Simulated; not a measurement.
BaTiO3 (cubic perovskite): measured values beside static-lattice DFT from the program (plane waves, PAW), each functional on its own relaxed cell.

Basis and source of the measured values:
- a, V: high temperature; as given in Yubo Zhang, Jianwei Sun, John P. Perdew et al., Physical review. B. (2017), arXiv:1702.04817
- B₀, gap: temperature not stated; as given in Yu-ichiro Matsushita, Kazuma Nakamura, Atsushi Oshiyama, Physical Review B (2011), arXiv:1104.2769
- ε∞: temperature not stated; as given in arXiv:cond-mat/9706294

```
quantity     measured    LDA  PBEsol  r²SCAN
-----------  --------  -----  ------  ------
a (Å)             [?]  3.935   3.970   3.994
V (Å³/atom)       [?]  12.18   12.51   12.74
B₀ (GPa)          [?]    195     180     181
gap (eV)          [?]   1.83    1.82    2.17
ε∞                [?]   6.72    6.73    6.04
```

Q: What belongs in the gaps?

A: 
- a (Å), measured: 4.001
- V (Å³/atom), measured: 12.81
- B₀ (GPa), measured: 162
- gap (eV), measured: 3.20
- ε∞, measured: 5.40

Where the basis is not the static lattice, differences also hold thermal and zero-point effects, which the calculations leave out.

Not the usual ambient phase: BaTiO3, cubic perovskite. Unstable at this level: BaTiO3, cubic perovskite with LDA; BaTiO3, cubic perovskite with r²SCAN. All cells were relaxed under the symmetry of their starts (and spin orders); stability against distortions was not tested throughout. Rows with no word on spin ran without spin polarisation. Spin–orbit coupling is left out wherever it is not named.

Potentials: the later of the program's two PAW sets.

The program is a plane-wave DFT code.
